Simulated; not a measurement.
**BSiPH (sextet): correlated methods under varied settings**

Aim: run BSiPH (sextet) at one geometry under a spread of methods and options, and see what each costs and gives.

The runs use an electronic-structure code, Gaussian basis; the settings change from run to run.

23 further runs of the same task are left out: 8 that didn't finish, 15 set aside as unsound or not needed. Runs told in other sessions of the task aren't counted.

### 1 The geometry

The geometry is a PBE0/def2-TZVP stationary point (not a proven minimum) of the parent state, kept for this charge and spin.

4 atoms, charge 0, spin multiplicity 6.

Atoms are counted from 1 here; the program's logs count them from 0.

Bond lengths: B1–Si2 1.805 Å, B1–H4 1.177 Å, Si2–P3 2.101 Å. Angles: Si2–B1–H4 180.0°, B1–Si2–P3 180.0°.

### 2 HF (ROHF)/cc-pVDZ

in.yaml reads:

```yaml
crystal:
  periodic: [false, false, false]
  atoms:
    - {symbol: B, position_ang: [0.000000, 0.000000, 1.133575]}
    - {symbol: Si, position_ang: [0.000000, 0.000000, -0.671725]}
    - {symbol: P, position_ang: [0.000000, 0.000000, -2.772825]}
    - {symbol: H, position_ang: [0.000000, 0.000000, 2.310975]}
basis:
  gaussian: {orbitals: cc-pVDZ}
magnetization: {spin_polarized: false, initial_magnetization: 5}
hamiltonian: {xc: hf}
output: {orbitals: {seedname: orbitals}}
```

Run with:

```console
dft run in.yaml --threads 1 --pin off --events-out ev --progress --plain --max-ram 2393MiB
```

What it wrote:

```text
Functional definition: HF
  name "HF"
  cite "Fock, Z. Phys. 61, 126 (1930) doi:10.1007/BF01340294"
  parent pbe
  exchange = exact_x
  correlation = 0
554 factors; integrals over basis functions are off by at most 1.2e-3 eV
mean field evaluation 1: about -17813.5427 eV, gradient 1.1e1 eV
mean field evaluation 2: about -17813.5993 eV, gradient 1.1e1 eV
mean field evaluation 4: about -17814.9320 eV, gradient 1.9e0 eV
mean field evaluation 8: about -17814.9755 eV, gradient 2.3e-1 eV
mean field evaluation 16: about -17814.9776 eV, gradient 6.3e-1 eV
mean field evaluation 32: about -17814.9407 eV, gradient 1.4e0 eV
mean field evaluation 64: about -17814.7777 eV, gradient 2.9e0 eV
mean field evaluation 96: about -17814.9901 eV, gradient 1.4e-1 eV
mean field evaluation 128: about -17814.9763 eV, gradient 1.2e-1 eV
mean field -17814.99455897 eV, -654.6889746053 hartree, gradient 2.0e-5 eV, S^2 8.750000; 5 other end points of the search recorded, 0 dependent functions left out
reference -17814.99455897 eV, -654.6889746053 hartree; 20, 15 occupied and 35, 40 virtual orbitals, 554 factors
Total energy: -17814.99455897 eV, -654.6889746053 hartree
```

Run time: 1.1 s. Hardware: 1 thread of Intel Xeon 6975P-C, shared host.

### 3 CASSCF(5,7)/6-31G

in.yaml: that of step 2 with these lines changed.

```diff
@@ -8,5 +8,5 @@
 basis:
-  gaussian: {orbitals: cc-pVDZ}
+  gaussian: {orbitals: 6-31G}
 magnetization: {spin_polarized: false, initial_magnetization: 5}
-hamiltonian: {xc: hf}
-output: {orbitals: {seedname: orbitals}}
+correlation: {active_space: {window: {electrons: 5, orbitals: 7}}}
+accuracy: high
```

The command is unchanged.

What it wrote:

```text
Functional definition: HF
  name "HF"
  cite "Fock, Z. Phys. 61, 126 (1930) doi:10.1007/BF01340294"
  parent pbe
  exchange = exact_x
  correlation = 0
767 factors; integrals over basis functions are off by at most 3.5e-9 eV
mean field evaluation 1: about -17811.2478 eV, gradient 1.0e1 eV
mean field evaluation 2: about -17811.2547 eV, gradient 1.0e1 eV
mean field evaluation 4: about -17812.2578 eV, gradient 1.8e0 eV
mean field evaluation 8: about -17812.2965 eV, gradient 7.2e-4 eV
mean field evaluation 16: about -17811.9862 eV, gradient 1.9e-2 eV
mean field evaluation 32: about -17812.2845 eV, gradient 4.0e-3 eV
mean field evaluation 64: about -17811.9510 eV, gradient 1.3e0 eV
mean field -17812.29650983 eV, -654.5898231282 hartree, gradient 2.0e-8 eV, S^2 8.750000; 9 other end points of the search recorded, 0 dependent functions left out
reference -17812.29650983 eV, -654.5898231282 hartree; 20, 15 occupied and 17, 22 virtual orbitals, 767 factors
state -17812.57762887 eV, -654.6001540621 hartree
Total energy: -17812.57762887 eV, -654.6001540621 hartree
```

Wall time 1.2 s (1 thread of Intel Xeon 6975P-C, shared host).

From the report: 21 determinants; active occupations 1.00, 1.00, 1.00, 0.97, 0.97, 0.03, 0.03.

### 4 MRCISD+Q(9,7)/STO-3G

in.yaml: that of step 3 with these lines changed.

```diff
@@ -8,5 +8,4 @@
 basis:
-  gaussian: {orbitals: 6-31G}
+  gaussian: {orbitals: STO-3G}
 magnetization: {spin_polarized: false, initial_magnetization: 5}
-correlation: {active_space: {window: {electrons: 5, orbitals: 7}}}
-accuracy: high
+correlation: {method: fic_mrcisd_q, electrons: outside_noble_gas, active_space: {window: {electrons: 9, orbitals: 7}}}
```

The command is unchanged.

What it wrote (excerpt; [...] marks lines left out):

```text
Functional definition: HF
  name "HF"
  cite "Fock, Z. Phys. 61, 126 (1930) doi:10.1007/BF01340294"
  parent pbe
[...]
265 factors; integrals over basis functions are off by at most 3.1e-5 eV
[...]
mean field -17609.73844014 eV, -647.1459513656 hartree, gradient 2.9e-6 eV, S^2 8.750000; 16 other end points of the search recorded, 0 dependent functions left out
reference -17609.70085328 eV, -647.1445700741 hartree; 20, 15 occupied and 4, 9 virtual orbitals, 265 factors
state -17609.75154958 eV, -647.1464331288 hartree
contracted CI cycle   1: correlation 0.00000000 eV, 0.0000000000 hartree, residual 8.32e0 eV
contracted CI cycle   2: correlation -1.99952026 eV, -0.0734810143 hartree, residual 1.81e0 eV
contracted CI cycle   3: correlation -2.12986858 eV, -0.0782712266 hartree, residual 6.69e-1 eV
[...]
contracted CI cycle   6: correlation -2.15329282 eV, -0.0791320515 hartree, residual 7.83e-2 eV
contracted CI cycle   7: correlation -2.15353804 eV, -0.0791410633 hartree, residual 4.34e-2 eV
contracted CI cycle   8: correlation -2.15362422 eV, -0.0791442302 hartree, residual 2.23e-2 eV
contracted CI cycle   9: correlation -2.15365285 eV, -0.0791452823 hartree, residual 1.49e-2 eV
contracted CI cycle  10: correlation -2.15366843 eV, -0.0791458551 hartree, residual 1.31e-2 eV
contracted CI cycle  11: correlation -2.15367933 eV, -0.0791462557 hartree, residual 9.54e-3 eV
contracted CI cycle  12: correlation -2.15368303 eV, -0.0791463916 hartree, residual 4.59e-3 eV
contracted CI cycle  13: correlation -2.15368381 eV, -0.0791464200 hartree, residual 2.00e-3 eV
contracted CI cycle  14: correlation -2.15368396 eV, -0.0791464256 hartree, residual 8.85e-4 eV
state -17609.75154958 eV, -647.1464331288 hartree; corrected -17612.11336739 eV, -647.2332283323 hartree
Total energy: -17612.11336739 eV, -647.2332283323 hartree
```

Wall time 2 s (1 thread of Intel Xeon 6975P-C, shared host).

From the report: 21 determinants; active occupations 2.00, 2.00, 1.00, 1.00, 1.00, 1.00, 1.00.

### 5 CCSD/STO-3G

in.yaml: that of step 4 with these lines changed.

```diff
@@ -9,3 +9,5 @@
   gaussian: {orbitals: STO-3G}
-magnetization: {spin_polarized: false, initial_magnetization: 5}
-correlation: {method: fic_mrcisd_q, electrons: outside_noble_gas, active_space: {window: {electrons: 9, orbitals: 7}}}
+magnetization: {spin_polarized: true, initial_magnetization: 5}
+hamiltonian: {xc: {name: PBE}}
+correlation: {method: ccsd, electrons: outside_noble_gas}
+output: {forces: true}
```

Same command.

What it wrote (excerpt; [...] marks lines left out):

```text
Functional definition: PBE
  name "PBE"
  cite "Perdew, Burke & Ernzerhof, Phys. Rev. Lett. 77, 3865 (1996) doi:10.1103/PhysRevLett.77.3865"
  parent pbe
[...]
265 factors; integrals over basis functions are off by at most 3.1e-5 eV
[...]
mean field -17632.86353876 eV, -647.9957830654 hartree, gradient 1.5e-7 eV, S^2 8.752563; 11 other end points of the search recorded, 0 dependent functions left out
11 core orbitals not correlated: weight in the atoms' cores, before any rotation towards them, 0.999 or more for the frozen orbitals, at most 0.000 for the correlated occupied ones
reference -17608.69891358 eV, -647.1077494692 hartree; 9, 4 occupied and 4, 9 virtual orbitals, 265 factors
second order -2.16529822 eV of doubles, -0.28995206 eV of singles
cycle   1  -2.72504644 eV  change   -2.8e-1 eV  update   8.2e-2
[...]
cycle  15  -3.01576199 eV  change    4.1e-8 eV  update   9.6e-8
[...]
Total energy: -17611.71467557 eV, -647.2185766783 hartree
Atom 0 at     0.000000     0.000000     1.133575 Å, force    -0.000000    -0.000000     2.158333 eV/Å
Atom 1 at     0.000000     0.000000    -0.671725 Å, force    -0.000000    -0.000000     5.427695 eV/Å
Atom 2 at     0.000000     0.000000    -2.772825 Å, force     0.000000    -0.000000    -8.134720 eV/Å
Atom 3 at     0.000000     0.000000     2.310975 Å, force    -0.000000     0.000000     0.548692 eV/Å
Dipole moment:    -0.000000     0.000000    -0.035016 e Å
```

It took 3.4 s on 1 thread of Intel Xeon 6975P-C, shared host.

From the report: ⟨S²⟩ of the determinant 8.753 (pure sextet: 8.75); correlation -3.0158 eV; T1 0.026; largest double amplitude 0.13. The orbitals are Kohn-Sham ones, so correlation energy and T1 don't compare with those on Hartree-Fock orbitals.

### 6 FCI/STO-3G

in.yaml: that of step 5 with these lines changed.

```diff
@@ -9,5 +9,4 @@
   gaussian: {orbitals: STO-3G}
-magnetization: {spin_polarized: true, initial_magnetization: 5}
-hamiltonian: {xc: {name: PBE}}
-correlation: {method: ccsd, electrons: outside_noble_gas}
+magnetization: {spin_polarized: false, initial_magnetization: 5}
+correlation: {method: fci, electrons: valence}
 output: {forces: true}
```

The command is unchanged.

What it wrote (excerpt; [...] marks lines left out):

```text
Functional definition: HF
  name "HF"
  cite "Fock, Z. Phys. 61, 126 (1930) doi:10.1007/BF01340294"
  parent pbe
[...]
402 factors; integrals over basis functions are off by at most 4.2e-8 eV
[...]
mean field -17609.73854159 eV, -647.1459550940 hartree, gradient 1.6e-6 eV, S^2 8.750000; 16 other end points of the search recorded, 0 dependent functions left out
[...]
determinant -17609.70095267 eV, -647.1445737266 hartree, with singles and doubles -17612.03164750 eV, -647.2302251819 hartree
determinant -17609.08675745 eV, -647.1220024686 hartree, with singles and doubles -17611.87754474 eV, -647.2245620097 hartree
determinant -17609.70095267 eV, -647.1445737266 hartree, with singles and doubles -17612.03187084 eV, -647.2302333894 hartree
determinant -17609.08675745 eV, -647.1220024686 hartree, with singles and doubles -17611.87736815 eV, -647.2245555203 hartree
11 core orbitals not correlated: weight in the atoms' cores, before any rotation towards them, 0.999 or more for the frozen orbitals, at most 0.000 for the correlated occupied ones
reference -17609.70095267 eV, -647.1445737266 hartree; 9, 4 occupied and 4, 9 virtual orbitals, 402 factors
state -17612.09353809 eV, -647.2324996190 hartree
[...]
Total energy: -17612.09353809 eV, -647.2324996190 hartree
Atom 0 at     0.000000     0.000000     1.133575 Å, force    -0.000000    -0.000000     3.012202 eV/Å
Atom 1 at     0.000000     0.000000    -0.671725 Å, force     0.000000     0.000000     1.804056 eV/Å
Atom 2 at     0.000000     0.000000    -2.772825 Å, force    -0.000000    -0.000000    -4.521697 eV/Å
Atom 3 at     0.000000     0.000000     2.310975 Å, force    -0.000000     0.000000    -0.294560 eV/Å
Dipole moment:    -0.000000    -0.000000    -0.603125 e Å
```

Wall time 3.2 s (1 thread of Intel Xeon 6975P-C, shared host).

From the report: 127,750 determinants, symmetry B1.

### 7 CCSD on ROHF/def2-mTZVP

in.yaml: that of step 6 with these lines changed.

```diff
@@ -8,5 +8,4 @@
 basis:
-  gaussian: {orbitals: STO-3G}
+  gaussian: {orbitals: def2-mTZVP}
 magnetization: {spin_polarized: false, initial_magnetization: 5}
-correlation: {method: fci, electrons: valence}
-output: {forces: true}
+correlation: {method: ccsd, electrons: valence}
```

Launched as before.

What it wrote (excerpt; [...] marks lines left out):

```text
Functional definition: HF
  name "HF"
  cite "Fock, Z. Phys. 61, 126 (1930) doi:10.1007/BF01340294"
  parent pbe
[...]
566 factors; integrals over basis functions are off by at most 1.2e-3 eV
[...]
mean field -17815.21324616 eV, -654.6970112111 hartree, gradient 7.5e-6 eV, S^2 8.750000; 12 other end points of the search recorded, 0 dependent functions left out
[...]
determinant -17815.21324616 eV, -654.6970112111 hartree, with singles and doubles -17821.67395498 eV, -654.9344378810 hartree
determinant -17814.56099646 eV, -654.6730414766 hartree, with singles and doubles -17820.91141959 eV, -654.9064152224 hartree
determinant -17812.84954712 eV, -654.6101468736 hartree, with singles and doubles -17819.60363284 eV, -654.8583549458 hartree
determinant -17812.21016264 eV, -654.5866499274 hartree, with singles and doubles -17818.78147543 eV, -654.8281412181 hartree
determinant -17812.12412707 eV, -654.5834881783 hartree, with singles and doubles -17818.33829806 eV, -654.8118547503 hartree
determinant -17811.96152251 eV, -654.5775125712 hartree, with singles and doubles -17818.48999492 eV, -654.8174295068 hartree
determinant -17811.94159976 eV, -654.5767804236 hartree, with singles and doubles -17818.46686263 eV, -654.8165794111 hartree
11 core orbitals not correlated: weight in the atoms' cores, before any rotation towards them, 1.000 or more for the frozen orbitals, at most 0.000 for the correlated occupied ones
reference -17815.21324616 eV, -654.6970112111 hartree; 9, 4 occupied and 46, 51 virtual orbitals, 566 factors
second order -5.28178769 eV of doubles, -0.11554734 eV of singles
cycle   1  -6.46075357 eV  change   -4.5e-5 eV  update   8.5e-4
[...]
cycle   7  -6.46089323 eV  change   -5.5e-6 eV  update   5.4e-6
Total energy: -17821.67413939 eV, -654.9344446579 hartree
```

It took 8.5 s on 1 thread of Intel Xeon 6975P-C, shared host.

From the report: correlation -6.4609 eV; T1 0.025; largest double amplitude 0.08.

### 8 MP2 on ROHF/cc-pVDZ

in.yaml: that of step 7 with these lines changed.

```diff
@@ -8,4 +8,6 @@
 basis:
-  gaussian: {orbitals: def2-mTZVP}
+  gaussian: {orbitals: cc-pVDZ}
 magnetization: {spin_polarized: false, initial_magnetization: 5}
-correlation: {method: ccsd, electrons: valence}
+correlation: {method: mp2, electrons: outside_noble_gas}
+scf: {lower_state_search: off}
+output: {forces: true}
```

Launched as before.

What it wrote (excerpt; [...] marks lines left out):

```text
Functional definition: HF
  name "HF"
  cite "Fock, Z. Phys. 61, 126 (1930) doi:10.1007/BF01340294"
  parent pbe
[...]
554 factors; integrals over basis functions are off by at most 1.2e-3 eV
[...]
mean field -17814.99455897 eV, -654.6889746053 hartree, gradient 9.3e-6 eV, S^2 8.750000; 2 other end points of the search recorded, 0 dependent functions left out
11 core orbitals not correlated: weight in the atoms' cores, before any rotation towards them, 1.000 or more for the frozen orbitals, at most 0.000 for the correlated occupied ones
reference -17814.99455897 eV, -654.6889746053 hartree; 9, 4 occupied and 35, 40 virtual orbitals, 554 factors
second order -5.54866485 eV of doubles, -0.13055553 eV of singles
[...]
WARN: the results are in doubt because the forces break the atoms' symmetry
Total energy: -17820.67377936 eV, -654.8976821049 hartree
Atom 0 at     0.000000     0.000000     1.133575 Å, force    -0.028717    -0.051010     2.650947 eV/Å
Atom 1 at     0.000000     0.000000    -0.671725 Å, force    -0.066335    -0.117834     3.786266 eV/Å
Atom 2 at     0.000000     0.000000    -2.772825 Å, force     0.045570     0.080948    -7.301014 eV/Å
Atom 3 at     0.000000     0.000000     2.310975 Å, force     0.049482     0.087896     0.863801 eV/Å
Dipole moment:     0.005213     0.009260     0.382866 e Å
In doubt: the forces break the atoms' symmetry
Checks for a lower state left out: starts, cluster_reference, orbital_swaps, neighbouring_geometries, increment
```

It took 1 s on 1 thread of Intel Xeon 6975P-C, shared host.

Mind the lines of doubt at the end of the log.

### 9 CCSD on UHF/cc-pVDZ

in.yaml: that of step 8 with these lines changed.

```diff
@@ -9,5 +9,3 @@
   gaussian: {orbitals: cc-pVDZ}
-magnetization: {spin_polarized: false, initial_magnetization: 5}
-correlation: {method: mp2, electrons: outside_noble_gas}
-scf: {lower_state_search: off}
-output: {forces: true}
+magnetization: {spin_polarized: true, initial_magnetization: 5}
+correlation: {method: ccsd, electrons: valence}
```

Same command.

What it wrote (excerpt; [...] marks lines left out):

```text
Functional definition: HF
  name "HF"
  cite "Fock, Z. Phys. 61, 126 (1930) doi:10.1007/BF01340294"
  parent pbe
[...]
554 factors; integrals over basis functions are off by at most 1.2e-3 eV
[...]
mean field -17815.22045547 eV, -654.6972761485 hartree, gradient 2.4e-6 eV, S^2 8.776043; 17 other end points of the search recorded, 0 dependent functions left out
determinant -17815.22045547 eV, -654.6972761485 hartree, with singles and doubles -17821.85044230 eV, -654.9409236704 hartree
determinant -17815.16761946 eV, -654.6953344610 hartree, with singles and doubles -17821.94002283 eV, -654.9442156941 hartree
determinant -17814.94617932 eV, -654.6871966859 hartree, with singles and doubles -17821.40389422 eV, -654.9245133313 hartree
determinant -17812.94466985 eV, -654.6136425695 hartree, with singles and doubles -17819.90451417 eV, -654.8694121307 hartree
[...]
determinant -17812.11227673 eV, -654.5830526865 hartree, with singles and doubles -17818.56875910 eV, -654.8203240373 hartree
determinant -17815.22045547 eV, -654.6972761485 hartree, with singles and doubles -17821.92256832 eV, -654.9435742528 hartree
determinant -17815.16761946 eV, -654.6953344610 hartree, with singles and doubles -17821.94012078 eV, -654.9442192936 hartree
determinant -17814.94617932 eV, -654.6871966859 hartree, with singles and doubles -17821.40433064 eV, -654.9245293693 hartree
11 core orbitals not correlated: weight in the atoms' cores, before any rotation towards them, 1.000 or more for the frozen orbitals, at most 0.000 for the correlated occupied ones
reference -17815.16761946 eV, -654.6953344610 hartree; 9, 4 occupied and 35, 40 virtual orbitals, 554 factors
second order -5.55707869 eV of doubles, -0.00000000 eV of singles
cycle   1  -6.77249987 eV  change    1.4e-6 eV  update   2.8e-6
Total energy: -17821.94011933 eV, -654.9442192407 hartree
```

Wall time 9 s (1 thread of Intel Xeon 6975P-C, shared host).

From the report: ⟨S²⟩ of the determinant 8.769 (pure sextet: 8.75); correlation -6.7725 eV; T1 0.020; largest double amplitude 0.08.

### 10 HF (UHF)/6-31G

in.yaml: that of step 9 with these lines changed.

```diff
@@ -8,4 +8,5 @@
 basis:
-  gaussian: {orbitals: cc-pVDZ}
+  gaussian: {orbitals: 6-31G}
 magnetization: {spin_polarized: true, initial_magnetization: 5}
-correlation: {method: ccsd, electrons: valence}
+hamiltonian: {xc: hf}
+output: {forces: true, orbitals: {seedname: orbitals}}
```

Launched as before.

What it wrote (excerpt; [...] marks lines left out):

```text
Functional definition: HF
  name "HF"
  cite "Fock, Z. Phys. 61, 126 (1930) doi:10.1007/BF01340294"
  parent pbe
[...]
438 factors; integrals over basis functions are off by at most 2.3e-4 eV
[...]
mean field -17812.42460034 eV, -654.5945303673 hartree, gradient 4.5e-6 eV, S^2 8.769359; 6 other end points of the search recorded, 0 dependent functions left out
[...]
reference -17812.42460034 eV, -654.5945303673 hartree; 20, 15 occupied and 17, 22 virtual orbitals, 438 factors
WARN: the results are in doubt because the forces break the atoms' symmetry
Total energy: -17812.42460034 eV, -654.5945303673 hartree
Atom 0 at     0.000000     0.000000     1.133575 Å, force    -0.097162     0.000000     3.714671 eV/Å
Atom 1 at     0.000000     0.000000    -0.671725 Å, force     2.044711     0.000000     3.775203 eV/Å
Atom 2 at     0.000000     0.000000    -2.772825 Å, force    -1.177143    -0.000000    -7.530422 eV/Å
Atom 3 at     0.000000     0.000000     2.310975 Å, force    -0.770405     0.000000     0.040548 eV/Å
Dipole moment:    -0.217492     0.000000     0.458147 e Å
In doubt: the forces break the atoms' symmetry
```

Wall time 0.84 s (1 thread of Intel Xeon 6975P-C, shared host).

From the report: ⟨S²⟩ of the determinant 8.769 (pure sextet: 8.75). Mind the lines of doubt at the end of the log.

### 11 The runs in one table

Where basis and cores are those of an earlier UCCSDT(Q)/cc-pVDZ run (-17822.2630 eV), and the records show the same count of frozen orbitals and kind of state, the miss against it is given; a blank cell means that this couldn't be shown. † marks a result that the program doubts.

```tsv
level	correlated	functions	energy (eV)	from UCCSDT(Q) (meV)	time
HF (ROHF)/cc-pVDZ		55	-17814.9946	7268.5	1.1 s
CASSCF(5,7)/6-31G		37	-17812.5776		1.2 s
MRCISD+Q(9,7)/STO-3G	outside noble gas	24	-17612.1134		2 s
CCSD/STO-3G (on PBE orbitals)	outside noble gas	24	-17611.7147		3.4 s
FCI/STO-3G	valence	24	-17612.0935		3.2 s
CCSD on ROHF/def2-mTZVP	valence	66	-17821.6741		8.5 s
MP2 on ROHF/cc-pVDZ †	outside noble gas	55	-17820.6738	1589.3	1 s
CCSD on UHF/cc-pVDZ	valence	55	-17821.9401	322.9	9 s
HF (UHF)/6-31G †		37	-17812.4246		0.84 s
```

### 12 Summary of results

```
quantity                     value
    runs                         9
quickest  HF (UHF)/6-31G †, 0.84 s
 slowest  CCSD on UHF/cc-pVDZ, 9 s
```

**Reading.** Total energies in different bases, with other cores or another treatment of relativity can't be set against each other. CCSD on UHF/cc-pVDZ took 11 times as long as HF (UHF)/6-31G †; the jobs differ in more than the method. Among the correlated runs with a miss given, it spans +323 to +1589 meV. Hartree-Fock, CASSCF and CASCI lack dynamic correlation by design.
